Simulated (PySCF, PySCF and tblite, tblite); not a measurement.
# C₃H₇NO: conformers and averaged spectra, part 2 of 2

PySCF and tblite. Atoms count from 0.

## Step 9: Boltzmann average: properties at wB97X-D/pcSseg-1 in chloroform

Job settings and geometry (Å):

```
{"job": {"study": "conf", "smiles": "CCC(N)=O", "search": {"seed": 5839, "n_embed": 90, "ff_keep": 18, "window": 3.0, "nmax": 7, "temps": [180, 230, 298.15, 330, 400], "t_ref": 298.15, "order": 0.0005}, "level": {"nmr": {"xc": "wB97X-D", "basis": "pcSseg-1", "solvent": "chloroform"}, "sp": {"xc": "CAM-B3LYP", "basis": "def2-TZVP", "solvent": "chloroform"}, "uv": {"xc": "wB97X-D", "basis": "def2-SVPD", "nstates": 6, "ntriplets": 0, "solvent": "chloroform"}}, "kind": "conf"}, "charge": 0, "multiplicity": 1}
C     -1.623183    -0.479512    -0.014423
C     -0.419351     0.405665     0.276450
C      0.887567    -0.305537    -0.038607
N      1.986531     0.454369     0.202185
O      0.969509    -1.433388    -0.462507
H     -2.547576     0.043771     0.217655
H     -1.631354    -0.765998    -1.062568
H     -1.571062    -1.387707     0.579899
H     -0.465689     1.318842    -0.322194
H     -0.406518     0.694771     1.330328
H      1.925881     1.390529     0.558773
H      2.896445     0.063510     0.024476
```

The program printed:

```text
conformer  sym    E(xTB)   E(DFT)   G(298.15 K)  weight  dipole/D
    1     C1      0.000    0.546    0.597   0.2674    4.860
    2     Cs      0.128    0.000    0.000   0.7326    4.721

mean shielding (ppm) by class
class atoms           180 K      230 K   298.15 K      330 K      400 K
  0 C  0            176.302    175.947     175.57    175.432    175.192
  1 C  1             156.51    156.163    155.795     155.66    155.425
  2 C  2              8.244      8.121      7.991      7.943      7.861
  3 N  3            148.781     148.85    148.923     148.95    148.996
  4 O  4            -45.831    -46.379    -46.959    -47.172    -47.541
  5 H  5,6,7         30.714     30.697     30.679     30.673     30.661
  6 H  8,9           29.589     29.599     29.609     29.613      29.62
  7 H  10,11         26.689     26.692     26.695     26.696     26.698
```

Wall time 62 s (1 thread of Arm Neoverse V2, shared host). This counts the runs that the step sums up.

The search (ETKDG and KDG, MMFF94s, GFN2-xTB) embedded 90 structures, kept 2 distinct ones after the force field and 2 after xTB; 2 were carried on (window 3.0 kcal/mol at the search's own energies). Energies: CAM-B3LYP/def2-TZVP in chloroform with D3(BJ).

Conformer by conformer (298 K):

```csv
no.,group,mirror pair,ΔE xTB,ΔE DFT,ΔG,weight (%),μ (D),C0–C1–C2–O4 (°),O4–C2–N3–H10 (°),"A, B, C (GHz)"
1,C1,yes,0.00,0.55,0.60,26.7,4.86,-102,179,"8.31, 3.96, 3.15"
2,Cs,no,0.13,0.00,0.00,73.3,4.72,0,-180,"9.90, 3.86, 2.87"
```

Energies in kcal/mol. ΔG holds xTB vibrations and rotation, symmetry numbers and mirror pairs.

Weights (%) by temperature:

```csv
no.,180 K,230 K,298 K,330 K,400 K
2,86.7,80.2,73.3,70.7,66.3
1,13.3,19.8,26.7,29.3,33.7
```

Other ways of weighting, at the same temperature:

```csv
scheme,2,1,mean μ (D)
DFT free energy,73,27,4.76
"DFT energy, symmetry counted",56,44,4.78
DFT energy alone,72,28,4.76
"xTB energy, symmetry counted",29,71,4.82
xTB free energy,47,53,4.79
lowest conformer only,100,0,4.72
equal weights,50,50,4.79
```

Shifts against references run at the same level (¹H TMS 31.81, ¹³C TMS 187.7 ppm of shielding), by class of atoms, at 298 K:

```csv
atoms,environment,no. 2,no. 1,average,measured
C2,amide carbonyl carbon,179.2,181.1,179.7,–
C1,sp3 CH2 α to a carbonyl,30.5,35.8,31.9,29.0
C0,methyl carbon,10.7,16.1,12.2,9.7
"H10, H11",hydrogen on an amide-type nitrogen,5.13,5.09,5.12,–
"H8, H9",hydrogen on an sp3 CH2 α to a carbonyl,2.24,2.09,2.20,2.23
"H5, H6, H7",hydrogen on a methyl carbon,1.06,1.32,1.13,1.13
N3,amide-type nitrogen,148.6 (σ),149.7 (σ),148.9 (σ),–
O4,amide-type carbonyl oxygen,-44.7 (σ),-53.1 (σ),-47.0 (σ),–
```

Measured: solution, not stated per compound (mostly CDCl3 or CCl4); Pretsch, Buehlmann, Badertscher, Structure Determination of Organic Compounds, 4th ed. (2009).

Effective distances for nuclear Overhauser effects, ⟨r⁻⁶⟩^(−1/6) over all pairs of two classes (Å): H5···H8 2.61; H8···H10 2.84; H5···H10 3.89.

Lowest and brightest singlet by conformer (wB97X-D/def2-SVPD in chloroform): no. 2 6.02 and 7.51 eV; no. 1 5.93 and 7.66 eV.

## Step 10: Shieldings, conformer 1: X3LYP/def2-TZVP

Job settings and geometry (Å):

```
{"job": {"xc": "X3LYP", "basis": "def2-TZVP", "scf": {"conv": 1e-06}, "kind": "nmr", "pop": false}, "charge": 0, "multiplicity": 1}
C     -1.437282     0.205925    -0.257186
C     -0.308350    -0.355458     0.607140
C      0.928239    -0.604429    -0.239141
N      1.622277     0.518956    -0.543494
O      1.268965    -1.696291    -0.630566
H     -1.662302    -0.481879    -1.068637
H     -2.336119     0.341807     0.339863
H     -1.160653     1.166236    -0.687843
H     -0.069660     0.339070     1.414767
H     -0.617689    -1.306558     1.040367
H      1.337105     1.427635    -0.227233
H      2.436667     0.444298    -1.129698
```

The program printed:

```text
final grid: 93432 points
cycle   1  E = -248.3558615881  dE =  6.636e-01  |g| = 9.153e-01  |ddm| = 2.475e+00
cycle   2  E = -247.7043167180  dE =  6.515e-01  |g| = 1.999e+00  |ddm| = 5.799e+00
cycle   3  E = -248.5062093519  dE = -8.019e-01  |g| = 2.708e-01  |ddm| = 5.088e+00
cycle   4  E = -248.5201690204  dE = -1.396e-02  |g| = 1.069e-01  |ddm| = 2.301e-01
cycle   5  E = -248.5223872926  dE = -2.218e-03  |g| = 1.989e-02  |ddm| = 6.313e-02
cycle   6  E = -248.5224620075  dE = -7.471e-05  |g| = 7.711e-03  |ddm| = 1.727e-02
cycle   7  E = -248.5224751391  dE = -1.313e-05  |g| = 1.221e-03  |ddm| = 9.558e-03
cycle   8  E = -248.5224754585  dE = -3.193e-07  |g| = 3.420e-04  |ddm| = 2.283e-03
converged SCF energy = -248.5224754585

GIAO shielding tensors (ppm)
atom      isotropic    diamagn.    paramagn.     s11        s22        s33       span
  0 C      168.598     243.924     -75.326    156.455    165.502    183.836     27.381
  1 C      148.591     245.381     -96.791    128.486    143.762    173.524     45.038
  2 C        8.634     243.158    -234.525    -82.002     12.385     95.517    177.519
  3 N      157.553     320.042    -162.490     71.074    157.256    244.328    173.254
  4 O      -76.665     395.298    -471.963   -349.533   -190.917    310.456    659.990
  5 H       30.627      30.035       0.592     27.149     29.028     35.704      8.556
  6 H       30.752      29.896       0.856     27.033     28.281     36.942      9.909
  7 H       30.957      30.849       0.108     27.059     30.260     35.553      8.495
  8 H       29.826      31.878      -2.052     27.176     29.150     33.151      5.975
  9 H       29.932      31.294      -1.362     26.688     28.880     34.229      7.540
 10 H       27.428      32.634      -5.206     22.960     27.027     32.296      9.336
 11 H       27.762      30.881      -3.118     23.808     24.753     34.726     10.918
```

Wall time 13 s (1 thread of Arm Neoverse V2, shared host); peak memory 0.86 GiB.

Key values: HOMO -7.04 eV, LUMO 0.29 eV; dipole 3.89 D.

## Step 11: Single-point energy, conformer 1: B97-D/def2-TZVP

Changed since step 10:

```diff
@@ -1,2 +1,2 @@
-{"job": {"xc": "X3LYP", "basis": "def2-TZVP", "scf": {"conv": 1e-06}, "kind": "nmr", "pop": false}, "charge": 0, "multiplicity": 1}
+{"job": {"xc": "B97-D", "basis": "def2-TZVP", "kind": "sp"}, "charge": 0, "multiplicity": 1}
 C     -1.437282     0.205925    -0.257186
```

The program printed:

```text
coarse grid: 9752 points
cycle   1  E = -248.2611451086  dE =  5.800e-01  |g| = 1.004e+00  |ddm| = 2.506e+00
cycle   2  E = -245.7426128998  dE =  2.519e+00  |g| = 3.028e+00  |ddm| = 1.503e+01
cycle   3  E = -248.3625009371  dE = -2.620e+00  |g| = 6.490e-01  |ddm| = 1.499e+01
cycle   4  E = -248.4544079913  dE = -9.191e-02  |g| = 2.491e-01  |ddm| = 6.690e-01
cycle   5  E = -248.4653174797  dE = -1.091e-02  |g| = 7.874e-02  |ddm| = 1.989e-01
cycle   6  E = -248.4665232918  dE = -1.206e-03  |g| = 3.124e-02  |ddm| = 8.792e-02
cycle   7  E = -248.4667613648  dE = -2.381e-04  |g| = 5.870e-03  |ddm| = 2.959e-02
cycle   8  E = -248.4667684982  dE = -7.133e-06  |g| = 1.732e-03  |ddm| = 5.952e-03
final grid: 93432 points
cycle   9  E = -248.4572874417  dE = -1.131e-04  |g| = 1.258e-02  |ddm| = 8.557e-02
cycle  10  E = -248.4571261145  dE =  1.613e-04  |g| = 3.101e-02  |ddm| = 2.673e-02
cycle  11  E = -248.4573149589  dE = -1.888e-04  |g| = 4.880e-03  |ddm| = 2.644e-02
cycle  12  E = -248.4573198146  dE = -4.856e-06  |g| = 6.076e-04  |ddm| = 9.293e-03
cycle  13  E = -248.4573198981  dE = -8.344e-08  |g| = 2.447e-04  |ddm| = 1.066e-03
cycle  14  E = -248.4573199106  dE = -1.251e-08  |g| = 4.813e-05  |ddm| = 1.938e-04
cycle  15  E = -248.4573199110  dE = -4.430e-10  |g| = 9.825e-06  |ddm| = 4.139e-05
converged SCF energy = -248.4573199110
```

It took 14 s on 1 thread of Arm Neoverse V2, shared host; peak memory 0.6 GiB.

Key values: HOMO -5.59 eV, LUMO -0.26 eV; dipole 3.77 D.

## Step 12: Shieldings, conformer 2: X3LYP/def2-TZVP

Job settings and geometry (Å):

```
{"job": {"xc": "X3LYP", "basis": "def2-TZVP", "scf": {"conv": 1e-06}, "kind": "nmr", "pop": false}, "charge": 0, "multiplicity": 1}
C     -1.623183    -0.479512    -0.014423
C     -0.419351     0.405665     0.276450
C      0.887567    -0.305537    -0.038607
N      1.986531     0.454369     0.202185
O      0.969509    -1.433388    -0.462507
H     -2.547576     0.043771     0.217655
H     -1.631354    -0.765998    -1.062568
H     -1.571062    -1.387707     0.579899
H     -0.465689     1.318842    -0.322194
H     -0.406518     0.694771     1.330328
H      1.925881     1.390529     0.558773
H      2.896445     0.063510     0.024476
```

The program printed:

```text
final grid: 93432 points
cycle   1  E = -248.3551174279  dE =  6.679e-01  |g| = 9.201e-01  |ddm| = 2.474e+00
cycle   2  E = -247.6821650992  dE =  6.730e-01  |g| = 2.023e+00  |ddm| = 6.016e+00
cycle   3  E = -248.5081100108  dE = -8.259e-01  |g| = 2.695e-01  |ddm| = 5.298e+00
cycle   4  E = -248.5218054427  dE = -1.370e-02  |g| = 1.073e-01  |ddm| = 2.304e-01
cycle   5  E = -248.5239946277  dE = -2.189e-03  |g| = 2.026e-02  |ddm| = 5.757e-02
cycle   6  E = -248.5240723883  dE = -7.776e-05  |g| = 7.867e-03  |ddm| = 1.650e-02
cycle   7  E = -248.5240862544  dE = -1.387e-05  |g| = 1.222e-03  |ddm| = 9.234e-03
cycle   8  E = -248.5240865651  dE = -3.107e-07  |g| = 2.460e-04  |ddm| = 2.414e-03
converged SCF energy = -248.5240865651

GIAO shielding tensors (ppm)
atom      isotropic    diamagn.    paramagn.     s11        s22        s33       span
  0 C      174.408     241.207     -66.799    167.751    173.686    181.787     14.036
  1 C      153.954     247.906     -93.952    136.312    147.859    177.691     41.379
  2 C       10.194     244.606    -234.412    -79.076     16.257     93.402    172.478
  3 N      156.193     318.709    -162.516     64.434    150.977    253.168    188.734
  4 O      -71.444     399.031    -470.475   -373.246   -187.976    346.890    720.136
  5 H       31.302      29.629       1.673     27.223     29.141     37.541     10.317
  6 H       30.825      29.619       1.205     27.195     28.929     36.350      9.155
  7 H       30.813      29.593       1.221     27.178     28.933     36.328      9.150
  8 H       29.783      32.269      -2.486     25.327     30.271     33.751      8.424
  9 H       29.787      32.129      -2.343     25.335     30.263     33.762      8.428
 10 H       27.448      31.773      -4.325     23.138     26.849     32.357      9.219
 11 H       27.645      30.441      -2.797     23.553     24.308     35.073     11.520
```

Run time: 13 s. Hardware: 1 thread of Arm Neoverse V2, shared host; peak memory 0.86 GiB.

This run: HOMO -7.16 eV, LUMO 0.50 eV; dipole 3.74 D.

## Step 13: Single-point energy, conformer 2: B97-D/def2-TZVP

Changed since step 12:

```diff
@@ -1,2 +1,2 @@
-{"job": {"xc": "X3LYP", "basis": "def2-TZVP", "scf": {"conv": 1e-06}, "kind": "nmr", "pop": false}, "charge": 0, "multiplicity": 1}
+{"job": {"xc": "B97-D", "basis": "def2-TZVP", "kind": "sp"}, "charge": 0, "multiplicity": 1}
 C     -1.623183    -0.479512    -0.014423
```

The program printed:

```text
coarse grid: 9752 points
cycle   1  E = -248.2607942058  dE =  5.848e-01  |g| = 1.009e+00  |ddm| = 2.504e+00
cycle   2  E = -245.8720009908  dE =  2.389e+00  |g| = 3.040e+00  |ddm| = 1.240e+01
cycle   3  E = -248.3790341347  dE = -2.507e+00  |g| = 6.068e-01  |ddm| = 1.238e+01
cycle   4  E = -248.4551070765  dE = -7.607e-02  |g| = 2.676e-01  |ddm| = 6.628e-01
cycle   5  E = -248.4679588395  dE = -1.285e-02  |g| = 7.219e-02  |ddm| = 1.606e-01
cycle   6  E = -248.4689673222  dE = -1.008e-03  |g| = 2.996e-02  |ddm| = 8.446e-02
cycle   7  E = -248.4691877691  dE = -2.204e-04  |g| = 5.974e-03  |ddm| = 2.689e-02
cycle   8  E = -248.4691945877  dE = -6.819e-06  |g| = 1.714e-03  |ddm| = 5.188e-03
final grid: 93432 points
cycle   9  E = -248.4586678985  dE = -1.170e-04  |g| = 1.225e-02  |ddm| = 8.394e-02
cycle  10  E = -248.4585388598  dE =  1.290e-04  |g| = 2.806e-02  |ddm| = 2.345e-02
cycle  11  E = -248.4586926027  dE = -1.537e-04  |g| = 5.604e-03  |ddm| = 2.441e-02
cycle  12  E = -248.4586989203  dE = -6.318e-06  |g| = 5.992e-04  |ddm| = 1.052e-02
cycle  13  E = -248.4586990001  dE = -7.981e-08  |g| = 2.614e-04  |ddm| = 1.106e-03
cycle  14  E = -248.4586990145  dE = -1.443e-08  |g| = 4.616e-05  |ddm| = 1.796e-04
cycle  15  E = -248.4586990149  dE = -4.103e-10  |g| = 8.578e-06  |ddm| = 4.358e-05
converged SCF energy = -248.4586990149
```

Wall time 14 s (1 thread of Arm Neoverse V2, shared host); peak memory 0.6 GiB.

Key values: HOMO -5.71 eV, LUMO -0.19 eV; dipole 3.63 D.

## Step 14: Boltzmann average: properties at X3LYP/def2-TZVP

Job settings and geometry (Å):

```
{"job": {"study": "conf", "smiles": "CCC(N)=O", "search": {"seed": 5839, "n_embed": 90, "ff_keep": 18, "window": 3.0, "nmax": 7, "temps": [180, 230, 298.15, 330, 400], "t_ref": 298.15, "order": 0.0005}, "level": {"nmr": {"xc": "X3LYP", "basis": "def2-TZVP", "scf": {"conv": 1e-06}}, "sp": {"xc": "B97-D", "basis": "def2-TZVP"}, "change": "X3LYP/def2-TZVP; energies B97-D/def2-TZVP; conv 1e-06", "top": 4}, "kind": "conf"}, "charge": 0, "multiplicity": 1}
C     -1.623183    -0.479512    -0.014423
C     -0.419351     0.405665     0.276450
C      0.887567    -0.305537    -0.038607
N      1.986531     0.454369     0.202185
O      0.969509    -1.433388    -0.462507
H     -2.547576     0.043771     0.217655
H     -1.631354    -0.765998    -1.062568
H     -1.571062    -1.387707     0.579899
H     -0.465689     1.318842    -0.322194
H     -0.406518     0.694771     1.330328
H      1.925881     1.390529     0.558773
H      2.896445     0.063510     0.024476
```

The program printed:

```text
conformer  sym    E(xTB)   E(DFT)   G(298.15 K)  weight  dipole/D
    1     C1      0.000    0.669    0.721   0.2286    3.772
    2     Cs      0.128    0.000    0.000   0.7714    3.630

mean shielding (ppm) by class
class atoms           180 K      230 K   298.15 K      330 K      400 K
  0 C  0             173.84    173.486     173.08    172.924    172.647
  1 C  1            153.429    153.103    152.728    152.584    152.328
  2 C  2             10.042      9.947      9.838      9.796      9.721
  3 N  3            156.326    156.409    156.504     156.54    156.605
  4 O  4            -71.955    -72.273    -72.638    -72.777    -73.027
  5 H  5,6,7          30.96     30.948     30.934     30.928     30.919
  6 H  8,9           29.794       29.8     29.806     29.809     29.813
  7 H  10,11         27.551     27.554     27.557     27.559     27.561
```

It took 54 s on 1 thread of Arm Neoverse V2, shared host. This counts the runs that the step sums up.

Against the first level, at 298 K (shieldings, ppm; largest changes first):

```csv
atoms,wB97X-D/pcSseg-1 in chloroform,X3LYP/def2-TZVP,change
O4,-47.0,-72.6,-25.7
N3,148.9,156.5,+7.6
C1,155.8,152.7,-3.1
C0,175.6,173.1,-2.5
C2,8.0,9.8,+1.8
"H10, H11",26.70,27.56,+0.86
"H5, H6, H7",30.68,30.93,+0.26
"H8, H9",29.61,29.81,+0.20
```

Weights: from CAM-B3LYP/def2-TZVP in chloroform energies 1: 27 %, 2: 73 %; from B97-D/def2-TZVP energies 1: 23 %, 2: 77 % (with a dispersion term where the level has one and the same thermal terms, so they don't follow from the SCF energies alone). Times: 62 s and 54 s.

## Step 15: Results

What follows sums up all 2 parts.

| quantity | value |
| --- | --- |
| conformers | 2; the first in weight is no. 2 (Cs), 73 % at 298 K |
| root-mean-square dipole | 4.76 D |
| averaged ¹³C shifts (wB97X-D/pcSseg-1 in chloroform) | 179.7, 31.9, 12.2 ppm |
| averaged ¹H shifts (wB97X-D/pcSseg-1 in chloroform) | 5.12, 2.20, 1.13 ppm |

In words: Conformer 2 leads with 73 % at 298 K, and its share goes from 87 % at 180 K to 66 % at 400 K. xTB puts no. 1 lowest, DFT no. 2. Among conformers over 5 %, C0 differs by 5.4 ppm, while the average moves by 1.1 ppm from 180 to 400 K. Against 2 measured ¹³C shifts the average misses by 2.7 ppm, the leading conformer alone by 1.3 ppm. Against 2 measured ¹H shifts the average misses by 0.02 ppm, the leading conformer alone by 0.04 ppm. Vibration is missing from the shifts, so part of that gap is not the functional's. Where an open-chain amide-type bond turns slowly on the NMR time scale, such averages don't hold. Protons on O, N, S or Se exchange and bind to solvent, so their values hold for the lone molecule only. Between wB97X-D/pcSseg-1 in chloroform and X3LYP/def2-TZVP, O4 changes most, by 25.7 ppm of raw shielding; the energies behind both averages, dispersion terms included where typed, rank the same conformer first.
